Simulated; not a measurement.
# CHSi (doublet): the correlation ladder at distance Si1–C2 = 1.536 Å, cc-pVDZ, part 2 of 2

Gaussian basis; cc-pVDZ, core rule «outside noble gas», up to 6 orbitals frozen. The steps go on from the part before.

### 8 CCSDT(Q) on UHF

Input file in.yaml:

```yaml
crystal:
  periodic: [false, false, false]
  atoms:
    - {symbol: Si, position_ang: [0.000000, 0.000000, 1.383808]}
    - {symbol: C, position_ang: [0.000000, 0.000000, -0.152192]}
    - {symbol: H, position_ang: [0.000000, 0.000000, -1.231615]}
basis:
  gaussian: {orbitals: cc-pVDZ}
magnetization: {spin_polarized: true, initial_magnetization: 1}
correlation: {method: ccsdt_q, electrons: outside_noble_gas}
```

Launch:

```console
$ dft run in.yaml --threads 1 --pin off --events-out ev --progress --plain --max-ram 2393MiB
```

What it wrote, cut to the lines that bear on the results:

```text
Functional definition: HF
  name "HF"
  cite "Fock, Z. Phys. 61, 126 (1930) doi:10.1007/BF01340294"
  parent pbe
[...]
666 factors; integrals over basis functions are off by at most 1.6e-7 eV
[...]
mean field -8904.52660640 eV, -327.2353170801 hartree, gradient 2.7e-6 eV, S^2 0.788048; 10 other end points of the search recorded, 0 dependent functions left out
determinant -8904.52660640 eV, -327.2353170801 hartree, with singles and doubles -8910.15750479 eV, -327.4422487792 hartree
determinant -8903.39380541 eV, -327.1936874118 hartree, with singles and doubles -8909.05878945 eV, -327.4018717352 hartree
6 core orbitals not correlated: weight in the atoms' cores, before any rotation towards them, 1.000 or more for the frozen orbitals, at most 0.000 for the correlated occupied ones
reference -8904.52660640 eV, -327.2353170801 hartree; 5, 4 occupied and 26, 27 virtual orbitals, 666 factors
second order -4.81367185 eV of doubles, -0.00000000 eV of singles
cycle   1  -5.33906599 eV  change   -5.3e-1 eV  update   8.4e-2
[...]
cycle  18  -5.87235394 eV  change   -2.7e-7 eV  update   4.7e-7
perturbative correction -0.01786725 eV, -0.0006566095 hartree
Total energy: -8910.41682759 eV, -327.4517787164 hartree
```

Wall time 17 s (1 thread of Arm Neoverse N1, shared host).

From the report: ⟨S²⟩ of the determinant 0.788 (pure doublet: 0.75); correlation -5.8902 eV; T1 0.025; largest double amplitude 0.11.

### 9 CASSCF and MRCISD+Q, 3 electrons in 3 orbitals

Changes to in.yaml since step 8:

```diff
@@ -8,3 +8,3 @@
   gaussian: {orbitals: cc-pVDZ}
-magnetization: {spin_polarized: true, initial_magnetization: 1}
-correlation: {method: ccsdt_q, electrons: outside_noble_gas}
+magnetization: {spin_polarized: false, initial_magnetization: 1}
+correlation: {method: fic_mrcisd_q, electrons: outside_noble_gas, active_space: {window: {electrons: 3, orbitals: 3}}}
```

Launched as before.

What it wrote, cut to the lines that bear on the results:

```text
Functional definition: HF
  name "HF"
  cite "Fock, Z. Phys. 61, 126 (1930) doi:10.1007/BF01340294"
  parent pbe
[...]
362 factors; integrals over basis functions are off by at most 1.1e-3 eV
[...]
mean field -8904.44062216 eV, -327.2321572178 hartree, gradient 1.5e-6 eV, S^2 0.750000; 4 other end points of the search recorded, 0 dependent functions left out
reference -8904.44062216 eV, -327.2321572178 hartree; 11, 10 occupied and 26, 27 virtual orbitals, 362 factors
state -8904.95761416 eV, -327.2511563235 hartree
contracted CI cycle   1: correlation 0.00000000 eV, 0.0000000000 hartree, residual 1.76e1 eV
contracted CI cycle   2: correlation -4.72260498 eV, -0.1735525319 hartree, residual 3.01e0 eV
contracted CI cycle   3: correlation -4.89361852 eV, -0.1798371635 hartree, residual 8.26e-1 eV
[...]
contracted CI cycle   3: correlation -4.94026714 eV, -0.1815514688 hartree, residual 8.59e-1 eV
contracted CI cycle   4: correlation -4.95732848 eV, -0.1821784616 hartree, residual 2.57e-1 eV
contracted CI cycle   5: correlation -4.95891377 eV, -0.1822367197 hartree, residual 8.05e-2 eV
contracted CI cycle   6: correlation -4.95906234 eV, -0.1822421796 hartree, residual 2.38e-2 eV
contracted CI cycle   7: correlation -4.95907535 eV, -0.1822426576 hartree, residual 7.81e-3 eV
contracted CI cycle   8: correlation -4.95907695 eV, -0.1822427167 hartree, residual 3.55e-3 eV
contracted CI cycle   9: correlation -4.95907732 eV, -0.1822427300 hartree, residual 1.67e-3 eV
contracted CI cycle  10: correlation -4.95907739 eV, -0.1822427326 hartree, residual 6.92e-4 eV
state -8904.86260893 eV, -327.2476649455 hartree; corrected -8910.32006520 eV, -327.4482227643 hartree
state -8904.95761416 eV, -327.2511563235 hartree; corrected -8910.36470534 eV, -327.4498632590 hartree
Total energy: -8910.36470534 eV, -327.4498632590 hartree
```

It took 2.2 s on 1 thread of Arm Neoverse N1, shared host.

From the report: 5 determinants; active occupations 1.94, 1.00, 0.06.

### 10 CASSCF and NEVPT2, 3 electrons in 3 orbitals

Changes to in.yaml since step 9:

```diff
@@ -9,2 +9,2 @@
 magnetization: {spin_polarized: false, initial_magnetization: 1}
-correlation: {method: fic_mrcisd_q, electrons: outside_noble_gas, active_space: {window: {electrons: 3, orbitals: 3}}}
+correlation: {method: sc_nevpt2, electrons: outside_noble_gas, active_space: {window: {electrons: 3, orbitals: 3}}}
```

Launched as before.

What it wrote, cut to the lines that bear on the results:

```text
Functional definition: HF
  name "HF"
  cite "Fock, Z. Phys. 61, 126 (1930) doi:10.1007/BF01340294"
  parent pbe
[...]
362 factors; integrals over basis functions are off by at most 1.1e-3 eV
[...]
mean field -8904.44062216 eV, -327.2321572178 hartree, gradient 1.5e-6 eV, S^2 0.750000; 4 other end points of the search recorded, 0 dependent functions left out
reference -8904.44062216 eV, -327.2321572178 hartree; 11, 10 occupied and 26, 27 virtual orbitals, 362 factors
state -8904.95761416 eV, -327.2511563235 hartree
state -8904.95761416 eV, -327.2511563235 hartree; corrected -8909.43489025 eV, -327.4156931848 hartree
state -8904.86260893 eV, -327.2476649455 hartree
state -8904.86260893 eV, -327.2476649455 hartree; corrected -8909.38124228 eV, -327.4137216581 hartree
state -8904.95761416 eV, -327.2511563235 hartree; corrected -8909.43489025 eV, -327.4156931848 hartree
Total energy: -8909.43489025 eV, -327.4156931848 hartree
```

Run time: 1.6 s. Hardware: 1 thread of Arm Neoverse N1, shared host.

From the report: 5 determinants; active occupations 1.94, 1.00, 0.06.

### 11 CASSCF and MRCISD+Q, 9 electrons in 9 orbitals

Changes to in.yaml since step 10:

```diff
@@ -9,2 +9,2 @@
 magnetization: {spin_polarized: false, initial_magnetization: 1}
-correlation: {method: sc_nevpt2, electrons: outside_noble_gas, active_space: {window: {electrons: 3, orbitals: 3}}}
+correlation: {method: fic_mrcisd_q, electrons: outside_noble_gas, active_space: {window: {electrons: 9, orbitals: 9}, shells: [{species: C, l: s, shell: 2}, {species: C, l: p, shell: 2}, {species: H, l: s, shell: 1}, {species: Si, l: s, shell: 3}, {species: Si, l: p, shell: 3}]}}
```

The command is unchanged.

What it wrote, cut to the lines that bear on the results:

```text
Functional definition: HF
  name "HF"
  cite "Fock, Z. Phys. 61, 126 (1930) doi:10.1007/BF01340294"
  parent pbe
[...]
666 factors; integrals over basis functions are off by at most 1.6e-7 eV
[...]
mean field -8904.44067503 eV, -327.2321591607 hartree, gradient 1.5e-6 eV, S^2 0.750000; 4 other end points of the search recorded, 0 dependent functions left out
reference -8904.44067503 eV, -327.2321591607 hartree; 11, 10 occupied and 26, 27 virtual orbitals, 666 factors
state -8906.93032898 eV, -327.3236522558 hartree
contracted CI cycle   1: correlation 0.00000000 eV, 0.0000000000 hartree, residual 1.44e1 eV
contracted CI cycle   2: correlation -3.12429395 eV, -0.1148156850 hartree, residual 3.02e0 eV
contracted CI cycle   3: correlation -3.25644033 eV, -0.1196719748 hartree, residual 6.40e-1 eV
contracted CI cycle   4: correlation -3.26248416 eV, -0.1198940815 hartree, residual 1.62e-1 eV
contracted CI cycle   5: correlation -3.26287375 eV, -0.1199083986 hartree, residual 4.17e-2 eV
contracted CI cycle   6: correlation -3.26289886 eV, -0.1199093213 hartree, residual 1.05e-2 eV
contracted CI cycle   7: correlation -3.26290044 eV, -0.1199093794 hartree, residual 2.69e-3 eV
contracted CI cycle   8: correlation -3.26290054 eV, -0.1199093832 hartree, residual 6.56e-4 eV
state -8906.93032898 eV, -327.3236522558 hartree; corrected -8910.39403489 eV, -327.4509411002 hartree
Total energy: -8910.39403489 eV, -327.4509411002 hartree
Checks for a lower state left out: starts, orbital_swaps
```

Run time: 9 s. Hardware: 1 thread of Arm Neoverse N1, shared host; peak memory 0.33 GiB.

From the report: 3,960 determinants; active occupations 1.98, 1.98, 1.96, 1.94, 0.99, 0.06, 0.05, 0.02, 0.02.

### 12 CASSCF and NEVPT2, 9 electrons in 9 orbitals

Input file in.yaml:

```yaml
crystal:
  periodic: [false, false, false]
  atoms:
    - {symbol: Si, position_ang: [0.000000, 0.000000, 1.383808]}
    - {symbol: C, position_ang: [0.000000, 0.000000, -0.152192]}
    - {symbol: H, position_ang: [0.000000, 0.000000, -1.231615]}
basis:
  gaussian: {orbitals: cc-pVDZ}
magnetization: {spin_polarized: false, initial_magnetization: 1}
correlation: {method: sc_nevpt2, electrons: outside_noble_gas, active_space: {window: {electrons: 9, orbitals: 9}, shells: [{species: C, l: s, shell: 2}, {species: C, l: p, shell: 2}, {species: H, l: s, shell: 1}, {species: Si, l: s, shell: 3}, {species: Si, l: p, shell: 3}]}}
```

Launched as before.

What it wrote:

```text
Functional definition: HF
  name "HF"
  cite "Fock, Z. Phys. 61, 126 (1930) doi:10.1007/BF01340294"
  parent pbe
  exchange = exact_x
  correlation = 0
666 factors; integrals over basis functions are off by at most 1.6e-7 eV
mean field evaluation 1: about -8898.9029 eV, gradient 3.1e1 eV
mean field evaluation 2: about -8898.9071 eV, gradient 3.1e1 eV
mean field evaluation 4: about -8903.9963 eV, gradient 9.8e0 eV
mean field evaluation 8: about -8904.4407 eV, gradient 8.3e-4 eV
mean field evaluation 16: about -8902.6812 eV, gradient 1.8e-1 eV
mean field evaluation 32: about -8904.4407 eV, gradient 4.2e-4 eV
mean field -8904.44067503 eV, -327.2321591607 hartree, gradient 1.5e-6 eV, S^2 0.750000; 4 other end points of the search recorded, 0 dependent functions left out
reference -8904.44067503 eV, -327.2321591607 hartree; 11, 10 occupied and 26, 27 virtual orbitals, 666 factors
state -8906.93032898 eV, -327.3236522558 hartree
state -8906.93032898 eV, -327.3236522558 hartree; corrected -8909.56667939 eV, -327.4205363465 hartree
Total energy: -8909.56667939 eV, -327.4205363465 hartree
Checks for a lower state left out: starts, orbital_swaps
```

It took 6 s on 1 thread of Arm Neoverse N1, shared host.

From the report: 3,960 determinants; active occupations 1.98, 1.98, 1.96, 1.94, 0.99, 0.06, 0.05, 0.02, 0.02.

### 13 How many determinants matter

Natural occupations of the CASSCF valence state about the gap (report; correlated orbitals 1 to 9): 1.983, 1.978, 1.955, 1.941, 0.992, 0.061, 0.047, 0.023, 0.019. The count of effectively unpaired electrons, Σ n²(2 − n)², is 1.05; a single determinant of this spin has 1.

### 14 The ladder

The yardstick is UCCSDT(Q), where the cluster series has nearly closed. Rows without a time come out of other runs: HF, MP2 and CCSD of CCSD(T), CCSDT of CCSDT(Q), CASSCF and MRCISD of the multireference runs. The times of RCCSD(T), UCCSD(T) include forces.

Differences are taken before rounding.

```csv
method,energy from the lowest RHF (meV),from UCCSDT(Q) (meV),time
RHF,0.0,+5976.2,
UHF,-85.9,+5890.3,
RMP2,-4932.1,+1044.1,
UMP2,-4899.6,+1076.6,
CISD,-5311.9,+664.4,1.9 s
RCCSD,-5714.5,+261.7,
UCCSD,-5717.4,+258.8,
RCCSD(T),-5926.7,+49.5,3.8 s
UCCSD(T),-5925.7,+50.5,7 s
BCCD(T),-5926.5,+49.7,2.9 s
RCCSDT,-5957.7,+18.5,
UCCSDT,-5958.3,+17.9,
RCCSDT(Q),-5975.1,+1.1,14 s
UCCSDT(Q),-5976.2,0,17 s
CASSCF pair,-517.0,+5459.2,
NEVPT2 pair,-4994.3,+981.9,1.6 s
MRCISD pair,-5427.0,+549.2,
MRCISD+Q pair,-5924.1,+52.1,2.2 s
CASSCF valence,-2489.7,+3486.5,
NEVPT2 valence,-5126.1,+850.1,6 s
MRCISD valence,-5752.6,+223.6,
MRCISD+Q valence,-5953.4,+22.8,9 s
```

Among the levels timed on like hardware and quicker than the yardstick, those that no quicker one beats, quickest first: NEVPT2 pair (1.6 s, +981.9 meV); CISD (1.9 s, +664.4 meV); MRCISD+Q pair (2.2 s, +52.1 meV); BCCD(T) (2.9 s, +49.7 meV); RCCSD(T) (3.8 s, +49.5 meV); MRCISD+Q valence (9 s, +22.8 meV); RCCSDT(Q) (14 s, +1.1 meV).

### 15 What came out

The summary covers parts 1 to 2.

| quantity | value |
| --- | --- |
| UCCSDT(Q) below the RHF energy | -5.9762 eV |
| RMP2 from UCCSDT(Q) | +1044.1 meV |
| UMP2 from UCCSDT(Q) | +1076.6 meV |
| RCCSD from UCCSDT(Q) | +261.7 meV |
| RCCSD(T) from UCCSDT(Q) | +49.5 meV |
| UCCSD(T) from UCCSDT(Q) | +50.5 meV |
| RCCSDT(Q) from UCCSDT(Q) | +1.1 meV |
| NEVPT2 pair from UCCSDT(Q) | +981.9 meV |
| MRCISD+Q pair from UCCSDT(Q) | +52.1 meV |
| NEVPT2 valence from UCCSDT(Q) | +850.1 meV |
| levels within 1 kcal/mol (43 meV) | RCCSDT, UCCSDT, RCCSDT(Q), MRCISD+Q valence |
| T1 diagnostic | 0.020 |
| effectively unpaired electrons | 1.05 |

In words: RCCSD(T) lands +49.5 meV from the yardstick (0.8 % of the correlation energy). One determinant dominates. Of the multireference levels listed MRCISD+Q valence comes nearest in total energy (+22.8 meV), which doesn't show that its space is the better one. These misses are within one basis, not against nature; the frozen cores of restricted and unrestricted runs differ, which can shift their rows.

For cost: RCCSDT(Q) gets within 1.1 meV in 14 s, where UCCSDT(Q) took 17 s; the quickest level in the cost chart, NEVPT2 pair, takes 1.6 s and misses by 981.9 meV.
